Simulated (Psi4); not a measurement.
# PF3 (phosphorus trifluoride): N12-SX/aug-cc-pVDZ (DKH3, density fitting)

Aim: the energy change on altering one bond length of PF3 (phosphorus trifluoride) at N12-SX/aug-cc-pVDZ (DKH3, density fitting), from 2 runs. 

The results are computed with Psi4 1.11.

3 further runs of the same task are left out: 3 set aside as unsound or not needed.

**Measured values to compare with.**

NIST CCCBDB quotes, for the gas: dipole moment 1.03 D.

The runs below are set against these values where they give the same quantity.

### Step 1. The system as given

PF3: 4 atoms, total charge 0, spin state singlet. SMILES: `FP(F)F`. The shape is that of a PBE0-D4/def2-TZVP optimisation.

Bond lengths: F1–P2 1.572 Å, P2–F3 1.572 Å, P2–F4 1.572 Å. Angles: F1–P2–F3 97.6°, F1–P2–F4 97.6°, F3–P2–F4 97.6°.

### Step 2. The polarisability at N12-SX/aug-cc-pVDZ (DKH3, density fitting)

The input, calc.in:

```
memory 1600 mb

molecule {
  0 1
  F      0.834400    -0.663200     0.874500
  P     -0.297500     0.314600     0.392300
  F     -1.061900    -0.696500    -0.536900
  F      0.525000     1.045200    -0.730000
}

set {
  basis        aug-cc-pVDZ
  reference    rks
  scf_type     df
  relativistic dkh
  dkh_order    3
}

result, w = properties('n12-sx', properties=['dipole_polarizabilities'], return_wfn=True)
```

Run with:

```console
$ psi4 -n 1 calc.in calc.out
```

calc.out, shortened:

```text
[...]
  Running in c1 symmetry.
[...]
  Nuclear repulsion =  190.762092500676346
[...]
  Multiplicity = 1
[...]
  Nalpha       = 21
  Nbeta        = 21
[...]
    Number of basis functions: 96
[...]
   @DF-RKS iter   1:  -641.64949162235268   -7.68394e-02   7.23178e-03 DIIS/ADIIS
[...]
   @DF-RKS iter   7:  -641.79642301529623   -6.79699e-09   8.70982e-07 DIIS
[...]
    Orbital Energies [Eh]
    ---------------------
    Doubly Occupied:
       1A    -77.787985     2A    -24.847064     3A    -24.847039
       4A    -24.847005     5A     -6.680038     6A     -4.892220
       7A     -4.892219     8A     -4.884750     9A     -1.283488
      10A     -1.226094    11A     -1.226063    12A     -0.682685
      13A     -0.572078    14A     -0.572067    15A     -0.539048
      16A     -0.497855    17A     -0.497837    18A     -0.459052
      19A     -0.459026    20A     -0.446001    21A     -0.326755
[...]
  @DF-RKS Final Energy:  -641.79642301529623
   => Energetics <=
    Nuclear Repulsion Energy =            190.7620925006763457
    One-Electron Energy =               -1270.0243359354681161
    Two-Electron Energy =                 479.5263640555971278
    DFT Exchange-Correlation Energy =     -42.0605436361015066
    Empirical Dispersion Energy =           0.0000000000000000
    VV10 Nonlocal Energy =                  0.0000000000000000
    Total Energy =                       -641.7964230152962273
[...]
 Multipole Moments:
 ------------------------------------------------------------------------------------
     Multipole            Electronic (a.u.)      Nuclear  (a.u.)        Total (a.u.)
 ------------------------------------------------------------------------------------
 L = 1.  Multiply by 2.5417464519 to convert [e a0] to [Debye]
 Dipole X            :         -0.0561349           -0.1588038           -0.2149388
 Dipole Y            :          0.0594461            0.1679184            0.2273645
 Dipole Z            :          0.0741280            0.2094209            0.2835489
 Magnitude           :                                                    0.4222479
[...]
```

Run time: 22 s. Hardware: 1 thread of Intel Xeon Platinum 8259CL at 2.50GHz (Skylake/Cascade Lake), shared host; peak memory 0.53 GiB.

### Step 3. The distorted shape

The input, job.py:

```python
import psi4

psi4.set_memory(1600000000)
psi4.set_num_threads(1)
psi4.set_output_file('psi4.out', False)

molecule = psi4.geometry("""
F      0.669893    -0.809326     1.098969
P     -0.462007     0.168474     0.616769
F     -1.226407    -0.842626    -0.312431
F      0.525000     1.045200    -0.730000
""")

psi4.set_options(dict(basis='aug-cc-pVDZ', reference='rks', scf_type='df', relativistic='dkh', dkh_order=3))

energy_value, wavefunction = psi4.properties("n12-sx", properties=['dipole_polarizabilities'], molecule=molecule, return_wfn=True)
print(f'total energy {energy_value:.8f} hartree = {energy_value * 27.211386:.5f} eV')
for k, v in sorted(psi4.core.scalar_variables().items()):
    print(f'{k:45s} {v:18.10f}')
```

Run with:

```console
$ python job.py
```

psi4.out, shortened:

```text
[...]
  Running in c1 symmetry.
[...]
  Nuclear repulsion =  179.784955886621901
[...]
  Multiplicity = 1
[...]
  Nalpha       = 21
  Nbeta        = 21
[...]
    Number of basis functions: 96
[...]
   @DF-RKS iter   1:  -641.58717523413827   -2.82900e-01   7.81027e-03 DIIS/ADIIS
[...]
   @DF-RKS iter   8:  -641.77262284587528   -3.74514e-08   8.09885e-07 DIIS
[...]
    Orbital Energies [Eh]
    ---------------------
    Doubly Occupied:
       1A    -77.815068     2A    -24.871267     3A    -24.871230
       4A    -24.786681     5A     -6.703266     6A     -4.915976
       7A     -4.914731     8A     -4.909203     9A     -1.287169
      10A     -1.246526    11A     -1.126121    12A     -0.690712
      13A     -0.581959    14A     -0.549506    15A     -0.541949
      16A     -0.495623    17A     -0.475578    18A     -0.468464
      19A     -0.399640    20A     -0.396379    21A     -0.348626
[...]
  @DF-RKS Final Energy:  -641.77262284587528
   => Energetics <=
    Nuclear Repulsion Energy =            179.7849558866219013
    One-Electron Energy =               -1248.2287019162113211
    Two-Electron Energy =                 468.6425119338871923
    DFT Exchange-Correlation Energy =     -41.9713887501729701
    Empirical Dispersion Energy =           0.0000000000000000
    VV10 Nonlocal Energy =                  0.0000000000000000
    Total Energy =                       -641.7726228458752757
[...]
 Multipole Moments:
 ------------------------------------------------------------------------------------
     Multipole            Electronic (a.u.)      Nuclear  (a.u.)        Total (a.u.)
 ------------------------------------------------------------------------------------
 L = 1.  Multiply by 2.5417464519 to convert [e a0] to [Debye]
 Dipole X            :         -0.3970881           -0.1807571           -0.5778452
 Dipole Y            :         -0.2956384            0.1484181           -0.1472203
 Dipole Z            :          0.5406406            0.2393760            0.7800166
 Magnitude           :                                                    0.9818375
[...]
```

Standard output:

```text
total energy -641.77262285 hartree = -17463.52256 eV
CURRENT ENERGY                                   -641.7726228459
CURRENT REFERENCE ENERGY                         -641.7726228459
DD SOLVATION ENERGY                                 0.0000000000
DFT FUNCTIONAL TOTAL ENERGY                      -641.7726228459
DFT TOTAL ENERGY                                 -641.7726228459
DFT VV10 ENERGY                                     0.0000000000
DFT XC ENERGY                                     -41.9713887502
DIPOLE POLARIZABILITY XX                           27.2648576254
DIPOLE POLARIZABILITY XY                            2.5268812199
DIPOLE POLARIZABILITY XZ                           -1.2233569219
DIPOLE POLARIZABILITY YX                            2.5268842068
DIPOLE POLARIZABILITY YY                           26.6723589843
DIPOLE POLARIZABILITY YZ                           -3.4003726849
DIPOLE POLARIZABILITY ZX                           -1.2233572503
DIPOLE POLARIZABILITY ZY                           -3.4003693703
DIPOLE POLARIZABILITY ZZ                           28.1227568082
GRID ELECTRONS ALPHA                               20.9999687668
GRID ELECTRONS BETA                                20.9999687668
GRID ELECTRONS TOTAL                               41.9999375337
NUCLEAR REPULSION ENERGY                          179.7849558866
ONE-ELECTRON ENERGY                             -1248.2287019162
PCM POLARIZATION ENERGY                             0.0000000000
PE ENERGY                                           0.0000000000
SCF ITERATION ENERGY                             -641.7726228459
SCF ITERATIONS                                      8.0000000000
SCF TOTAL ENERGY                                 -641.7726228459
TWO-ELECTRON ENERGY                               468.6425119339
XC GRID RADIAL POINTS                              75.0000000000
XC GRID SPHERICAL POINTS                          302.0000000000
XC GRID TOTAL POINTS                            88525.0000000000
```

Run time: 21 s. Hardware: 1 thread of Intel Xeon Platinum 8259CL at 2.50GHz (Skylake/Cascade Lake), shared host; peak memory 0.54 GiB.

### Step 4. What came out

Level: N12-SX/aug-cc-pVDZ (DKH3, density fitting).

```
                                                         quantity          value
                                        first shape: total energy  -641.79642 Eh
                                       first shape: dipole moment         1.07 D
                                         first shape: HOMO energy       -8.89 eV
                                         first shape: LUMO energy       -0.86 eV
                                       first shape: HOMO–LUMO gap        8.03 eV
                          first shape: mean static polarisability     25.0 bohr³
                                    distorted shape: total energy  -641.77262 Eh
                                   distorted shape: dipole moment         2.50 D
                                     distorted shape: HOMO energy       -9.49 eV
                                     distorted shape: LUMO energy       -2.26 eV
                                   distorted shape: HOMO–LUMO gap        7.23 eV
                      distorted shape: mean static polarisability     27.4 bohr³
energy change with the P2–F4 bond stretched from 1.572 to 1.886 Å       0.648 eV
```

**Reading.** With the P2–F4 bond stretched from 1.572 to 1.886 Å the energy rises by 0.65 eV (62.5 kJ/mol). The first shape isn't relaxed at this level, so the change isn't measured from a minimum. Experiment gives 1.03 D for the dipole moment (NIST CCCBDB), so the computed value is 0.04 D (4 %) too high.
